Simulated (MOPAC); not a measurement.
# RM1 run of C4H7NO (SMILES CC1=NCCO1)

What is the adiabatic ionisation energy of C4H7NO at RM1? 

Program for the calculation: MOPAC 23.2.5.

5 further runs of the same task are left out: 5 set aside as unsound or not needed.

**What was measured.**

CRC Handbook of Chemistry and Physics quotes, for the gas at 298.15 K: heat of formation -31.2 kcal/mol.

The results are compared with them further down.

### 1 The system as given

The species is C4H7NO (13 atoms), meant as a singlet with charge 0. SMILES: `CC1=NCCO1`. All atoms were displaced at random from a relaxed shape. The run starts from this shape.

Bond lengths: C1–C2 1.502 Å, C2–N3 1.274 Å, N3–C4 1.430 Å, C4–C5 1.551 Å, C2–O6 1.351 Å, C5–O6 1.449 Å, C1–H7 1.092 Å, C1–H8 1.109 Å, C1–H9 1.074 Å, C4–H10 1.098 Å, C4–H11 1.089 Å, C5–H12 1.075 Å, C5–H13 1.078 Å. Some angles: C1–C2–N3 126.2°, C1–C2–O6 115.1°, N3–C2–O6 118.7°, C2–N3–C4 106.5°, N3–C4–C5 106.2°, C4–C5–O6 102.3°, C2–O6–C5 106.2°, C2–C1–H7 109.8°, C2–C1–H8 108.9°, C2–C1–H9 109.6°.

### 2 A structure relaxation at RM1

mol.mop reads:

```
RM1 GRADIENTS CYCLES=300 GNORM=0.02 PRECISE DISP THREADS=1 AUX(PRECISION=6)
C4H7NO, RM1

C     -1.350411 1    -0.819783 1     1.461655 1
C     -0.369979 1    -0.333655 1     0.432710 1
N      0.537474 1    -1.029615 1    -0.129295 1
C      1.230751 1    -0.150642 1    -1.019043 1
C      0.547934 1     1.234672 1    -0.878240 1
O     -0.492775 1     0.968527 1     0.094795 1
H     -1.201987 1    -1.887086 1     1.638638 1
H     -2.379547 1    -0.662114 1     1.079211 1
H     -1.245730 1    -0.241366 1     2.361060 1
H      2.299465 1    -0.117226 1    -0.767602 1
H      1.186163 1    -0.530524 1    -2.038547 1
H      0.060427 1     1.567121 1    -1.777201 1
H      1.198033 1     1.989821 1    -0.467078 1
```

On the command line:

```sh
$ mopac mol.mop
```

mol.out:

```text
MOPAC v23.2.5
RM1 CALCULATION RESULTS
[...]
 *  GNORM      - EXIT WHEN GRADIENT NORM DROPS BELOW 0.020
[...]
           Empirical Formula: C4 H7 N O  =    13 atoms
      MOLECULAR POINT GROUP   :   Cs
[...]
 CYCLE:     1 TIME:   0.005 TIME LEFT:  2.00D  GRAD.:   139.430 HEAT: -23.47160
[...]
 CYCLE:    37 TIME:   0.003 TIME LEFT:  2.00D  GRAD.:     0.019 HEAT: -28.94486
[...]
     SCF FIELD WAS ACHIEVED
[...]
                              SUM =        -28.94486 KCAL/MOL = FINAL HEAT OF FORMATION
          TOTAL ENERGY            =      -1126.51761 EV
          ELECTRONIC ENERGY       =      -4217.92053 EV
          CORE-CORE REPULSION     =       3091.40292 EV
          COSMO AREA              =        122.55 SQUARE ANGSTROMS
          COSMO VOLUME            =        108.75 CUBIC ANGSTROMS
          GRADIENT NORM           =          0.01871          =       0.00519 PER ATOM
          IONIZATION POTENTIAL    =          9.935542 EV
          HOMO LUMO ENERGIES (EV) =         -9.936  1.129
          NO. OF FILLED LEVELS    =         17
          MOLECULAR WEIGHT        =         85.1054         POINT GROUP:  Cs
[...]
                             CARTESIAN COORDINATES
   1    C       -1.373671911    -0.805655009     1.459123887
   2    C       -0.381344533    -0.362790914     0.451509561
   3    N        0.553915142    -1.061248944    -0.132865755
   4    C        1.260897599    -0.135098043    -1.051892079
   5    C        0.534431604     1.224892735    -0.865269211
   6    O       -0.476961995     0.967842721     0.098385863
   7    H       -1.253562894    -1.869840261     1.711568808
   8    H       -2.401389989    -0.663224557     1.091033369
   9    H       -1.276441203    -0.227867063     2.391143243
  10    H        2.340629045    -0.090276597    -0.798808282
  11    H        1.213087635    -0.514760559    -2.093760739
  12    H        0.047292850     1.604506904    -1.784742947
  13    H        1.184992009     2.032649627    -0.476486506
[...]
              NET ATOMIC CHARGES AND DIPOLE CONTRIBUTIONS
  ATOM NO.   TYPE          CHARGE      No. of ELECS.   s-Pop       p-Pop
    1          C          -0.151613        4.1516     1.14199     3.00962
    2          C           0.189848        3.8102     1.20992     2.60023
    3          N          -0.328805        5.3288     1.79934     3.52946
    4          C          -0.063362        4.0634     1.18088     2.88248
    5          C          -0.013103        4.0131     1.19301     2.82009
    6          O          -0.262282        6.2623     1.87556     4.38672
    7          H           0.099029        0.9010     0.90097
    8          H           0.093064        0.9069     0.90694
    9          H           0.093068        0.9069     0.90693
   10          H           0.093000        0.9070     0.90700
   11          H           0.092972        0.9070     0.90703
   12          H           0.079102        0.9209     0.92090
[...]
 DIPOLE           X         Y         Z       TOTAL
 POINT-CHG.    -0.224     0.500     0.029     0.549
 HYBRID         0.034     0.693    -0.257     0.740
 SUM           -0.189     1.193    -0.228     1.229
[...]
 * JOB ENDED NORMALLY *
[...]
```

Wall time 0.18 s (1 thread of Arm Neoverse N1, shared host).

Step by step:

| step | energy from the first frame kept (eV) | largest force (eV/Å) |
| --- | --- | --- |
| 0 | 0.0000 | 3.4654 |
| 2 | -0.0905 | 2.7160 |
| 4 | -0.2124 | 0.5828 |
| 6 | -0.2262 | 0.3580 |
| 8 | -0.2320 | 0.2279 |
| 10 | -0.2343 | 0.1415 |
| 12 | -0.2354 | 0.1283 |
| 14 | -0.2363 | 0.0494 |
| 16 | -0.2368 | 0.0489 |
| 18 | -0.2371 | 0.0339 |
| 20 | -0.2372 | 0.0126 |
| 22 | -0.2373 | 0.0097 |
| 24 | -0.2373 | 0.0067 |
| 26 | -0.2373 | 0.0058 |
| 28 | -0.2373 | 0.0067 |
| 30 | -0.2373 | 0.0023 |
| 32 | -0.2373 | 0.0017 |
| 34 | -0.2373 | 0.0008 |
| 36 | -0.2373 | 0.0004 |

After the run. Bond lengths: C1–C2 1.482 Å, C2–N3 1.305 Å, N3–C4 1.484 Å, C4–C5 1.553 Å, C2–O6 1.380 Å, C5–O6 1.420 Å, C1–H7 1.100 Å, C1–H8 1.101 Å, C1–H9 1.101 Å, C4–H10 1.110 Å, C4–H11 1.110 Å, C5–H12 1.108 Å, C5–H13 1.108 Å. Some angles: C1–C2–N3 128.6°, C1–C2–O6 114.6°, N3–C2–O6 116.8°, C2–N3–C4 106.5°, N3–C4–C5 104.4°, C4–C5–O6 104.8°, C2–O6–C5 107.4°, C2–C1–H7 111.8°, C2–C1–H8 111.0°, C2–C1–H9 111.1°.

### 3 The doublet cation: a structure relaxation at RM1

input.mop reads:

```
RM1 UHF DISP DOUBLET GNORM=0.05 CYCLES=300 CHARGE=1 THREADS=1 AUX(PRECISION=6)
RM1 optimise

C -1.373672 1 -0.805655 1 1.459124 1
C -0.381345 1 -0.362791 1 0.451510 1
N 0.553915 1 -1.061249 1 -0.132866 1
C 1.260898 1 -0.135098 1 -1.051892 1
C 0.534432 1 1.224893 1 -0.865269 1
O -0.476962 1 0.967843 1 0.098386 1
H -1.253563 1 -1.869840 1 1.711569 1
H -2.401390 1 -0.663225 1 1.091033 1
H -1.276441 1 -0.227867 1 2.391143 1
H 2.340629 1 -0.090277 1 -0.798808 1
H 1.213088 1 -0.514761 1 -2.093761 1
H 0.047293 1 1.604507 1 -1.784743 1
H 1.184992 1 2.032650 1 -0.476487 1
```

On the command line:

```sh
$ mopac input.mop
```

input.out, cut to the lines that bear on the results:

```text
MOPAC v23.2.5
RM1 CALCULATION RESULTS
[...]
 *  GNORM      - EXIT WHEN GRADIENT NORM DROPS BELOW 0.050
[...]
           Empirical Formula: C4 H7 N O  =    13 atoms
      MOLECULAR POINT GROUP   :   Cs
[...]
 CYCLE:     1 TIME:   0.009 TIME LEFT:  2.00D  GRAD.:   206.336 HEAT:  187.7267
[...]
 CYCLE:    32 TIME:   0.004 TIME LEFT:  2.00D  GRAD.:     0.049 HEAT:  177.8120
[...]
     SCF FIELD WAS ACHIEVED
[...]
                              SUM =        177.81195 KCAL/MOL = FINAL HEAT OF FORMATION
          TOTAL ENERGY            =      -1117.55179 EV
          ELECTRONIC ENERGY       =      -4199.04432 EV
          CORE-CORE REPULSION     =       3081.49253 EV
          COSMO AREA              =        123.13 SQUARE ANGSTROMS
          COSMO VOLUME            =        108.89 CUBIC ANGSTROMS
          GRADIENT NORM           =          0.04928          =       0.01367 PER ATOM
          IONIZATION POTENTIAL    =         16.429466 EV
          ALPHA SOMO LUMO (EV)    =        -16.429 -6.101
          BETA  SOMO LUMO (EV)    =        -17.207 -7.960
          NO. OF ALPHA ELECTRONS  =         17
          NO. OF BETA  ELECTRONS  =         16
          MOLECULAR WEIGHT        =         85.1054         POINT GROUP:  Cs
[...]
                             CARTESIAN COORDINATES
[...]
              NET ATOMIC CHARGES AND DIPOLE CONTRIBUTIONS
  ATOM NO.   TYPE          CHARGE      No. of ELECS.   s-Pop       p-Pop
    1          C          -0.262640        4.2626     1.15703     3.10561
    2          C           0.388699        3.6113     1.25961     2.35169
    3          N          -0.121172        5.1212     1.83298     3.28819
    4          C          -0.163443        4.1634     1.19128     2.97216
    5          C          -0.035156        4.0352     1.21701     2.81815
    6          O          -0.087531        6.0875     1.86448     4.22305
    7          H           0.171624        0.8284     0.82838
    8          H           0.177558        0.8224     0.82244
    9          H           0.177919        0.8221     0.82208
   10          H           0.211637        0.7884     0.78836
   11          H           0.211615        0.7884     0.78838
   12          H           0.165448        0.8346     0.83455
[...]
                    (S**2)  =    0.772721
[...]
 * JOB ENDED NORMALLY *
[...]
```

It took 0.18 s on 1 thread of Arm Neoverse N1, shared host.

Steps, from the record of the run:

| step | energy from the first frame kept (eV) | largest force (eV/Å) |
| --- | --- | --- |
| 0 | 0.0000 | 6.4931 |
| 2 | -0.4030 | 0.6891 |
| 4 | -0.4127 | 0.5875 |
| 6 | -0.4239 | 0.1547 |
| 8 | -0.4274 | 0.1502 |
| 10 | -0.4286 | 0.0947 |
| 12 | -0.4291 | 0.0737 |
| 14 | -0.4295 | 0.0585 |
| 16 | -0.4299 | 0.0259 |
| 18 | -0.4299 | 0.0148 |
| 20 | -0.4299 | 0.0050 |
| 22 | -0.4299 | 0.0025 |
| 24 | -0.4299 | 0.0022 |
| 26 | -0.4299 | 0.0032 |
| 28 | -0.4299 | 0.0072 |
| 30 | -0.4299 | 0.0017 |
| 31 | -0.4299 | 0.0008 |

After the run. Bond lengths: C1–C2 1.462 Å, C2–N3 1.426 Å, N3–C4 1.436 Å, C4–C5 1.545 Å, C2–O6 1.315 Å, C5–O6 1.439 Å, C1–H7 1.106 Å, C1–H8 1.110 Å, C1–H9 1.110 Å, C4–H10 1.127 Å, C4–H11 1.127 Å, C5–H12 1.114 Å, C5–H13 1.114 Å. Some angles: C1–C2–N3 125.8°, C1–C2–O6 120.2°, N3–C2–O6 113.9°, C2–N3–C4 105.4°, N3–C4–C5 106.7°, C4–C5–O6 103.7°, C2–O6–C5 110.3°, C2–C1–H7 112.7°, C2–C1–H8 112.0°, C2–C1–H9 112.0°.

### 4 Summary of results

At RM1:

| quantity | value |
| --- | --- |
| run 1, RM1: total energy at the end | -41.39876 Eh |
| run 1, RM1: dipole moment | 1.23 D |
| run 1, RM1: HOMO energy | -9.94 eV |
| run 1, RM1: LUMO energy | 1.13 eV |
| run 1, RM1: HOMO–LUMO gap | 11.06 eV |
| run 1, RM1: heat of formation | -28.9 kcal/mol |
| doublet cation: total energy at the end | -41.06927 Eh |
| doublet cation: HOMO energy (over α and β) | -16.43 eV |
| doublet cation: LUMO energy (over α and β) | -7.96 eV |
| doublet cation: heat of formation | 177.8 kcal/mol |
| doublet cation: ⟨S²⟩ | 0.773 |
| adiabatic ionisation energy (to the doublet cation, no zero-point term) | 8.966 eV |

The adiabatic ionisation energy (to the doublet cation, no zero-point term) is 8.97 eV (207 kcal/mol). The optimisation (run 1, RM1) took 36 steps and changed the energy by -0.237 eV. The measured heat of formation at 298 K is -31.2 kcal/mol (CRC Handbook of Chemistry and Physics); the method is off by +2.2 kcal/mol. The optimisation (doublet cation) took 31 steps and changed the energy by -0.430 eV.
